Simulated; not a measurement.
MgO (rock salt): values from a third-order Birch-Murnaghan fit to a volume scan beside measured ones. Computed values: PBE (plane waves to 420 eV, PAW, scalar-relativistic). MgO was relaxed with its symmetry unable to fall. The relaxation of MgO began in Pnma and ended in this group.

```json
[
 {"quantity": "Lattice constant a (Å)", "reference": "4.189", "kind": "measured, corrected to the static lattice", "PBE": "4.254", "difference": "+1.5 %"},
 {"quantity": "Bulk modulus B₀ (GPa)", "reference": "169.8", "kind": "measured, corrected to the static lattice", "PBE": "149", "difference": "-12.3 %"}
]
```

PBE overestimates the lattice constant a by 1.5 %. PBE underestimates the bulk modulus B₀ by 12.3 %.

References as given in: Daniel Mejia-Rodriguez, S. B. Trickey, Physical Review B (2018), arXiv:1807.09216.

(Under strain, the slope of the energy per volume gives the stress and its curvature an elastic modulus.)
